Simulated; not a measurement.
C (diamond): measured values beside static-lattice DFT from the program (plane waves, PAW), each functional on its own relaxed cell.

Basis and source of the measured values:
- a, V: static lattice; 0 K; static lattice: zero-point anharmonic expansion removed; as given in Daniel Mejia-Rodriguez, S. B. Trickey, Physical review. B. (2018), arXiv:1807.09216
- B₀: static lattice; 0 K; 0 K value with the zero-point phonon effect removed; as given in Daniel Mejia-Rodriguez, S. B. Trickey, Physical review. B. (2018), arXiv:1807.09216
- gap: 0 K or low temperature; as given in arXiv:1206.3780
- ε∞: room temperature; 300 K; as given in Jonathan M. Skelton, David S. D. Gunn, Sebastian Metz et al., Journal of Chemical Theory and Computation (2020), arXiv:2005.00277
- G_Hill: temperature not stated; as given in Cormac Toher, Corey Oses, Jose J. Plata et al., Physical Review Materials (2017), arXiv:1611.05714
- C11, C12, C44: 0 K or low temperature; as given in arXiv:2110.11888

| quantity | measured | PBEsol |
|---|---|---|
| a (Å) | 3.553 | … |
| V (Å³/atom) | 5.61 | … |
| B₀ (GPa) | 455 | … |
| gap (eV) | 5.48 | … |
| ε∞ | 5.70 | … |
| G_Hill (GPa) | 534 | … |
| C11 (GPa) | 1080 | … |
| C12 (GPa) | 125 | … |
| C44 (GPa) | 579 | … |

Task: Some entries are withheld; supply them.

Result: 
- a (Å), PBEsol: 3.554
- V (Å³/atom), PBEsol: 5.61
- B₀ (GPa), PBEsol: 449
- gap (eV), PBEsol: 4.03
- ε∞, PBEsol: 5.87
- G_Hill (GPa), PBEsol: 527
- C11 (GPa), PBEsol: 1070
- C12 (GPa), PBEsol: 140
- C44 (GPa), PBEsol: 573

Errors where the measurement is reduced to the static lattice: a: PBEsol 0.0 %; V: PBEsol 0.0 %; B₀: PBEsol -1.1 %.

Where the basis is not the static lattice, differences also hold thermal and zero-point effects, which the calculations leave out.

The cell was relaxed under the symmetry of its start.

Potentials: the earlier of the program's two PAW sets. The files were generated under PBE; for other functionals the program regenerates the frozen cores, and for LDA and PBEsol the local potential too.

The program is a plane-wave DFT code.
